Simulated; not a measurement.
# BCl+ (doublet): one geometry, many settings at distance B1–Cl2 = 5.492 Å

What do other methods and options give for BCl+ (doublet) at this geometry, and how long do they take?

Program: an electronic-structure code, Gaussian basis. Level of theory: the settings change from run to run. These are calculated values, not measurements.

14 further runs of the same task are left out: 14 that didn't finish.

## 1. What is computed

The geometry derives from a PBE0/def2-TZVP stationary point (not a proven minimum). One bond is set to the value named and the two fragments are kept rigid.

2 atoms, charge 1, spin multiplicity 2.

Atoms are counted from 1 here; the program's logs count them from 0.

No contacts short enough for the rule that draws bonds.

## 2. MP2 on UHF/aug-cc-pVDZ

Contents of in.yaml:

```yaml
crystal:
  periodic: [false, false, false]
  atoms:
    - {symbol: B, position_ang: [0.000000, 0.000000, 0.000000]}
    - {symbol: Cl, position_ang: [0.000000, 0.000000, 5.492000]}
basis:
  gaussian: {orbitals: aug-cc-pVDZ}
total_charge: 1
magnetization: {spin_polarized: true, initial_magnetization: 1}
correlation: {method: mp2, electrons: valence}
accuracy: high
scf: {lower_state_search: off}
```

Launch:

```bash
$ dft run in.yaml --threads 1 --pin off --events-out ev --progress --plain --max-ram 2393MiB
```

The log of the run:

```text
Functional definition: HF
  name "HF"
  cite "Fock, Z. Phys. 61, 126 (1930) doi:10.1007/BF01340294"
  parent pbe
  exchange = exact_x
  correlation = 0
these checks for a lower state are left out or cut short: stability, starts, cluster_reference, orbital_swaps, neighbouring_geometries, increment
858 factors; integrals over basis functions are off by at most 4.0e-9 eV
mean field evaluation 1: about -13142.0535 eV, gradient 2.6e1 eV
mean field evaluation 2: about -13142.0591 eV, gradient 2.6e1 eV
mean field evaluation 4: about -13161.8310 eV, gradient 8.6e0 eV
mean field evaluation 8: about -13162.3958 eV, gradient 6.1e-1 eV
mean field evaluation 16: about -13162.3998 eV, gradient 1.4e-8 eV
mean field -13162.39977488 eV, -483.7092699318 hartree, gradient 2.3e-8 eV, S^2 0.757199; 0 other end points of the search recorded, 0 dependent functions left out
6 core orbitals not correlated: weight in the atoms' cores, before any rotation towards them, 1.000 or more for the frozen orbitals, at most 0.000 for the correlated occupied ones
reference -13162.39977488 eV, -483.7092699318 hartree; 5, 4 occupied and 39, 40 virtual orbitals, 858 factors
second order -4.13925924 eV of doubles, -0.00000000 eV of singles
Total energy: -13166.53903412 eV, -483.8613849033 hartree
Checks for a lower state left out: stability, starts, cluster_reference, orbital_swaps, neighbouring_geometries, increment
```

Wall time 0.57 s (1 thread of AMD EPYC 7R43, shared host).

From the report: ⟨S²⟩ of the determinant 0.757 (pure doublet: 0.75).

## 3. CASSCF(3,2)/6-31G

Contents of in.yaml:

```yaml
crystal:
  periodic: [false, false, false]
  atoms:
    - {symbol: B, position_ang: [0.000000, 0.000000, 0.000000]}
    - {symbol: Cl, position_ang: [0.000000, 0.000000, 5.492000]}
basis:
  gaussian: {orbitals: 6-31G}
total_charge: 1
magnetization: {spin_polarized: false, initial_magnetization: 1}
correlation: {active_space: {window: {electrons: 3, orbitals: 2}}}
scf: {lower_state_search: off}
output: {forces: true}
```

Same command.

The log of the run, cut to the lines that bear on the results:

```text
Functional definition: HF
  name "HF"
  cite "Fock, Z. Phys. 61, 126 (1930) doi:10.1007/BF01340294"
  parent pbe
[...]
266 factors; integrals over basis functions are off by at most 2.3e-4 eV
[...]
mean field -13161.54092315 eV, -483.6777077128 hartree, gradient 9.7e-6 eV, S^2 0.750000; 0 other end points of the search recorded, 0 dependent functions left out
reference -13161.54092315 eV, -483.6777077128 hartree; 11, 10 occupied and 11, 12 virtual orbitals, 266 factors
state -13161.54092315 eV, -483.6777077128 hartree
[...]
Total energy: -13161.54092315 eV, -483.6777077128 hartree
Atom 0 at     0.000000     0.000000     0.000000 Å, force     0.000000    -0.000000     0.015247 eV/Å
Atom 1 at     0.000000     0.000000     5.492000 Å, force    -0.000000     0.000000    -0.015247 eV/Å
Dipole moment:     0.000000    -0.000000    -4.228795 e Å
Checks for a lower state left out: stability, starts, cluster_reference, orbital_swaps, neighbouring_geometries, increment
```

It took 0.15 s on 1 thread of AMD EPYC 7R43, shared host.

From the report: 2 determinants; active occupations 2.00, 1.00. With so small a space the active step adds no correlation: the energy is the mean field's.

## 4. CISD/STO-3G

Contents of in.yaml:

```yaml
crystal:
  periodic: [false, false, false]
  atoms:
    - {symbol: B, position_ang: [0.000000, 0.000000, 0.000000]}
    - {symbol: Cl, position_ang: [0.000000, 0.000000, 5.492000]}
basis:
  gaussian: {orbitals: STO-3G}
total_charge: 1
magnetization: {spin_polarized: false, initial_magnetization: 1}
correlation: {active_space: {ras: {orbitals: [4, 1, 3], electrons: 9, max_holes: 2, max_particles: 2}, fixed_orbitals: true}}
accuracy: high
output: {forces: true}
```

The command is unchanged.

The log of the run, cut to the lines that bear on the results:

```text
Functional definition: HF
  name "HF"
  cite "Fock, Z. Phys. 61, 126 (1930) doi:10.1007/BF01340294"
  parent pbe
[...]
192 factors; integrals over basis functions are off by at most 5.0e-9 eV
[...]
mean field -13020.41029287 eV, -478.4912527119 hartree, gradient 1.2e-9 eV, S^2 0.750000; 10 other end points of the search recorded, 0 dependent functions left out
reference -13020.41029287 eV, -478.4912527119 hartree; 11, 10 occupied and 3, 4 virtual orbitals, 192 factors
state -13022.06928000 eV, -478.5522193644 hartree
[...]
Total energy: -13022.06928000 eV, -478.5522193644 hartree
Atom 0 at     0.000000     0.000000     0.000000 Å, force     0.000000     0.000000     0.008819 eV/Å
Atom 1 at     0.000000     0.000000     5.492000 Å, force    -0.000000    -0.000000    -0.008819 eV/Å
Dipole moment:     0.000000     0.000000    -4.243298 e Å
```

Run time: 0.21 s. Hardware: 1 thread of AMD EPYC 7R43, shared host.

From the report: 108 determinants.

## 5. CISD/6-31G

Contents of in.yaml:

```yaml
crystal:
  periodic: [false, false, false]
  atoms:
    - {symbol: B, position_ang: [0.000000, 0.000000, 0.000000]}
    - {symbol: Cl, position_ang: [0.000000, 0.000000, 5.492000]}
basis:
  gaussian: {orbitals: 6-31G}
total_charge: 1
magnetization: {spin_polarized: false, initial_magnetization: 1}
correlation: {active_space: {ras: {orbitals: [4, 1, 11], electrons: 9, max_holes: 2, max_particles: 2}, fixed_orbitals: true}}
scf: {lower_state_search: off}
```

The command is unchanged.

The log of the run:

```text
Functional definition: HF
  name "HF"
  cite "Fock, Z. Phys. 61, 126 (1930) doi:10.1007/BF01340294"
  parent pbe
  exchange = exact_x
  correlation = 0
these checks for a lower state are left out or cut short: stability, starts, cluster_reference, orbital_swaps, neighbouring_geometries, increment
266 factors; integrals over basis functions are off by at most 2.3e-4 eV
mean field evaluation 1: about -13141.1581 eV, gradient 3.4e1 eV
mean field evaluation 2: about -13141.1810 eV, gradient 3.4e1 eV
mean field evaluation 4: about -13161.1330 eV, gradient 1.0e1 eV
mean field evaluation 8: about -13161.5324 eV, gradient 1.2e-1 eV
mean field -13161.54092315 eV, -483.6777077128 hartree, gradient 9.7e-6 eV, S^2 0.750000; 0 other end points of the search recorded, 0 dependent functions left out
reference -13161.54092315 eV, -483.6777077128 hartree; 11, 10 occupied and 11, 12 virtual orbitals, 266 factors
state -13163.86049544 eV, -483.7629504222 hartree
Total energy: -13163.86049544 eV, -483.7629504222 hartree
Checks for a lower state left out: stability, starts, cluster_reference, orbital_swaps, neighbouring_geometries, increment
```

It took 0.42 s on 1 thread of AMD EPYC 7R43, shared host.

From the report: 1,524 determinants.

## 6. CASSCF(1,6)/6-31G

Contents of in.yaml:

```yaml
crystal:
  periodic: [false, false, false]
  atoms:
    - {symbol: B, position_ang: [0.000000, 0.000000, 0.000000]}
    - {symbol: Cl, position_ang: [0.000000, 0.000000, 5.492000]}
basis:
  gaussian: {orbitals: 6-31G}
total_charge: 1
magnetization: {spin_polarized: false, initial_magnetization: 1}
correlation: {active_space: {window: {electrons: 1, orbitals: 6}}}
accuracy: high
```

The command is unchanged.

The log of the run, cut to the lines that bear on the results:

```text
Functional definition: HF
  name "HF"
  cite "Fock, Z. Phys. 61, 126 (1930) doi:10.1007/BF01340294"
  parent pbe
[...]
408 factors; integrals over basis functions are off by at most 3.2e-9 eV
[...]
mean field -13161.54092152 eV, -483.6777076531 hartree, gradient 2.4e-8 eV, S^2 0.750000; 7 other end points of the search recorded, 0 dependent functions left out
reference -13161.54092152 eV, -483.6777076531 hartree; 11, 10 occupied and 11, 12 virtual orbitals, 408 factors
state -13161.54092152 eV, -483.6777076531 hartree
Total energy: -13161.54092152 eV, -483.6777076531 hartree
```

Run time: 0.75 s. Hardware: 1 thread of AMD EPYC 7R43, shared host.

From the report: 6 determinants; active occupations 1.00, 0.00, 0.00, 0.00, 0.00, 0.00. With so small a space the active step adds no correlation: the energy is the mean field's.

## 7. CASSCF(3,2)/cc-pVDZ

Contents of in.yaml:

```yaml
crystal:
  periodic: [false, false, false]
  atoms:
    - {symbol: B, position_ang: [0.000000, 0.000000, 0.000000]}
    - {symbol: Cl, position_ang: [0.000000, 0.000000, 5.492000]}
basis:
  gaussian: {orbitals: cc-pVDZ, fitting: {mean_field: def2-universal-jkfit}}
total_charge: 1
magnetization: {spin_polarized: false, initial_magnetization: 1}
correlation: {active_space: {window: {electrons: 3, orbitals: 2}, states: [{multiplicity: 2, weights: [1, 1]}]}}
output: {forces: true}
```

Same command.

The log of the run, cut to the lines that bear on the results:

```text
Functional definition: HF
  name "HF"
  cite "Fock, Z. Phys. 61, 126 (1930) doi:10.1007/BF01340294"
  parent pbe
[...]
203 factors; integrals over basis functions are off by at most 4.7e-2 eV
[...]
mean field -13162.22300024 eV, -483.7027735837 hartree, gradient 1.0e-6 eV, S^2 0.750000; 8 other end points of the search recorded, 0 dependent functions left out
reference -13162.22300024 eV, -483.7027735837 hartree; 11, 10 occupied and 21, 22 virtual orbitals, 203 factors
state -13162.21513858 eV, -483.7024846729 hartree
state -13162.21513858 eV, -483.7024846729 hartree
[...]
Total energy: -13162.21513858 eV, -483.7024846729 hartree
Atom 0 at     0.000000     0.000000     0.000000 Å, force    -0.000000    -0.000000     0.019611 eV/Å
Atom 1 at     0.000000     0.000000     5.492000 Å, force     0.000000     0.000000    -0.019611 eV/Å
Dipole moment:     0.000000    -0.000000    -4.214001 e Å
```

Run time: 0.48 s. Hardware: 1 thread of AMD EPYC 7R43, shared host.

From the report: 2 determinants; active occupations (of the averaged states) 1.50, 1.50.

## 8. CASCI(9,6)/6-31G

Contents of in.yaml:

```yaml
crystal:
  periodic: [false, false, false]
  atoms:
    - {symbol: B, position_ang: [0.000000, 0.000000, 0.000000]}
    - {symbol: Cl, position_ang: [0.000000, 0.000000, 5.492000]}
basis:
  gaussian: {orbitals: 6-31G}
total_charge: 1
magnetization: {spin_polarized: false, initial_magnetization: 1}
correlation: {active_space: {window: {electrons: 9, orbitals: 6}, fixed_orbitals: true, states: [{multiplicity: 2, weights: [0.5, 1]}]}}
output: {forces: true}
```

Launched as before.

The log of the run, cut to the lines that bear on the results:

```text
Functional definition: HF
  name "HF"
  cite "Fock, Z. Phys. 61, 126 (1930) doi:10.1007/BF01340294"
  parent pbe
[...]
412 factors; integrals over basis functions are off by at most 5.4e-8 eV
[...]
mean field -13161.54092153 eV, -483.6777076535 hartree, gradient 9.6e-6 eV, S^2 0.750000; 7 other end points of the search recorded, 0 dependent functions left out
reference -13161.54092153 eV, -483.6777076535 hartree; 11, 10 occupied and 11, 12 virtual orbitals, 412 factors
state -13161.99413004 eV, -483.6943627589 hartree
state -13161.95110504 eV, -483.6927816192 hartree
[...]
Total energy: -13161.96544670 eV, -483.6933086657 hartree
Atom 0 at     0.000000     0.000000     0.000000 Å, force    -0.000000     0.000000     0.015213 eV/Å
Atom 1 at     0.000000     0.000000     5.492000 Å, force     0.000000    -0.000000    -0.015213 eV/Å
Dipole moment:    -0.000000    -0.000000    -4.228888 e Å
```

Run time: 0.49 s. Hardware: 1 thread of AMD EPYC 7R43, shared host.

From the report: 28 determinants; active occupations (of the averaged states) 2.00, 2.00, 1.94, 1.67, 1.33, 0.06.

## 9. MRCISD+Q(relaxed)(3,6)/6-31G

Contents of in.yaml:

```yaml
crystal:
  periodic: [false, false, false]
  atoms:
    - {symbol: B, position_ang: [0.000000, 0.000000, 0.000000]}
    - {symbol: Cl, position_ang: [0.000000, 0.000000, 5.492000]}
basis:
  gaussian: {orbitals: 6-31G}
total_charge: 1
magnetization: {spin_polarized: false, initial_magnetization: 1}
correlation: {method: fic_mrcisd_q_relaxed, electrons: all, active_space: {window: {electrons: 3, orbitals: 6}}}
scf: {lower_state_search: off}
```

The command is unchanged.

The log of the run, cut to the lines that bear on the results:

```text
Functional definition: HF
  name "HF"
  cite "Fock, Z. Phys. 61, 126 (1930) doi:10.1007/BF01340294"
  parent pbe
[...]
266 factors; integrals over basis functions are off by at most 2.3e-4 eV
[...]
mean field -13161.54092315 eV, -483.6777077128 hartree, gradient 9.7e-6 eV, S^2 0.750000; 0 other end points of the search recorded, 0 dependent functions left out
reference -13161.54092315 eV, -483.6777077128 hartree; 11, 10 occupied and 11, 12 virtual orbitals, 266 factors
state -13161.73685616 eV, -483.6849081183 hartree
contracted CI cycle   1: correlation -0.00000000 eV, -0.0000000000 hartree, residual 1.03e1 eV
contracted CI cycle   2: correlation -2.01406143 eV, -0.0740153924 hartree, residual 3.94e0 eV
contracted CI cycle   3: correlation -2.21820554 eV, -0.0815175501 hartree, residual 1.04e0 eV
contracted CI cycle   4: correlation -2.23371856 eV, -0.0820876432 hartree, residual 2.67e-1 eV
contracted CI cycle   5: correlation -2.23468590 eV, -0.0821231921 hartree, residual 6.79e-2 eV
contracted CI cycle   6: correlation -2.23474292 eV, -0.0821252877 hartree, residual 1.58e-2 eV
contracted CI cycle   7: correlation -2.23474662 eV, -0.0821254235 hartree, residual 4.73e-3 eV
contracted CI cycle   8: correlation -2.23474689 eV, -0.0821254334 hartree, residual 1.10e-3 eV
state -13161.73685616 eV, -483.6849081183 hartree; corrected -13164.18590028 eV, -483.7749088295 hartree
WARN: 2 active orbitals are nearly empty or full. The corrections depend on them more than the energy does, and are more stable in an active space without them
Total energy: -13164.18590028 eV, -483.7749088295 hartree
Checks for a lower state left out: stability, starts, cluster_reference, orbital_swaps, neighbouring_geometries, increment
```

Run time: 1.9 s. Hardware: 1 thread of AMD EPYC 7R43, shared host.

From the report: 45 determinants; active occupations 1.99, 1.00, 0.01, 0.00, 0.00, 0.00. The report marks this result as in doubt.

## 10. BCCD(T) on ROHF/def2-SVPD

Contents of in.yaml:

```yaml
crystal:
  periodic: [false, false, false]
  atoms:
    - {symbol: B, position_ang: [0.000000, 0.000000, 0.000000]}
    - {symbol: Cl, position_ang: [0.000000, 0.000000, 5.492000]}
basis:
  gaussian: {orbitals: def2-SVPD}
total_charge: 1
magnetization: {spin_polarized: false, initial_magnetization: 1}
correlation: {method: bccd_t, electrons: outside_noble_gas, diis_vectors: 12}
accuracy: high
scf: {lower_state_search: off}
output: {forces: true}
```

Launched as before.

The log of the run, cut to the lines that bear on the results:

```text
Functional definition: HF
  name "HF"
  cite "Fock, Z. Phys. 61, 126 (1930) doi:10.1007/BF01340294"
  parent pbe
[...]
787 factors; integrals over basis functions are off by at most 3.3e-9 eV
[...]
mean field -13157.39862510 eV, -483.5254810674 hartree, gradient 7.8e-8 eV, S^2 0.750000; 0 other end points of the search recorded, 0 dependent functions left out
6 core orbitals not correlated: weight in the atoms' cores, before any rotation towards them, 1.000 or more for the frozen orbitals, at most 0.000 for the correlated occupied ones
reference -13157.39862510 eV, -483.5254810674 hartree; 5, 4 occupied and 36, 37 virtual orbitals, 787 factors
second order -4.20960955 eV of doubles, -0.07912120 eV of singles
cycle   1  -5.02293832 eV  change   -7.3e-1 eV  update   8.0e-2
[...]
cycle  26  -5.46612715 eV  change  -1.0e-10 eV  update  9.5e-10
perturbative correction -0.05817526 eV, -0.0021379014 hartree
[...]
Total energy: -13162.92292752 eV, -483.7284954366 hartree
Atom 0 at     0.000000     0.000000     0.000000 Å, force    -0.000000     0.000000     0.030329 eV/Å
Atom 1 at     0.000000     0.000000     5.492000 Å, force    -0.000000    -0.000000    -0.030329 eV/Å
Dipole moment:    -0.000000    -0.000000    -4.164884 e Å
Checks for a lower state left out: starts, cluster_reference, orbital_swaps, neighbouring_geometries, increment
```

Run time: 7.5 s. Hardware: 1 thread of AMD EPYC 7R43, shared host; peak memory 0.3 GiB.

From the report: correlation -5.5243 eV; largest double amplitude 0.16.

## 11. The runs in one table

Where basis and cores are those of an earlier FCI/6-31G run (-13163.9676 eV), and the state is the same kind, the miss against it is given. † marks a result that the program doubts.

```csv
level,correlated,functions,energy (eV),from FCI (meV),time
MP2 on UHF/aug-cc-pVDZ,valence,50,-13166.5390,,0.57 s
"CASSCF(3,2)/6-31G",,22,-13161.5409,2426.7,0.15 s
CISD/STO-3G,outside noble gas,14,-13022.0693,,0.21 s
CISD/6-31G,outside noble gas,22,-13163.8605,107.1,0.42 s
"CASSCF(1,6)/6-31G",,22,-13161.5409,2426.7,0.75 s
"CASSCF(3,2)/cc-pVDZ (mean of several states)",,32,-13162.2151,,0.48 s
"CASCI(9,6)/6-31G (mean of several states)",,22,-13161.9654,,0.49 s
"MRCISD+Q(relaxed)(3,6)/6-31G †",all,22,-13164.1859,,1.9 s
BCCD(T) on ROHF/def2-SVPD,outside noble gas,47,-13162.9229,,7.5 s
```

## 12. Summary of results

| quantity | value |
| --- | --- |
| runs | 9 |
| quickest | CASSCF(3,2)/6-31G, 0.15 s |
| slowest | BCCD(T) on ROHF/def2-SVPD, 7.5 s |

Total energies in different bases, with other cores or another treatment of relativity can't be set against each other. BCCD(T) on ROHF/def2-SVPD took 50 times as long as CASSCF(3,2)/6-31G; the jobs differ in more than the method. Hartree-Fock, CASSCF and CASCI lack dynamic correlation by design.
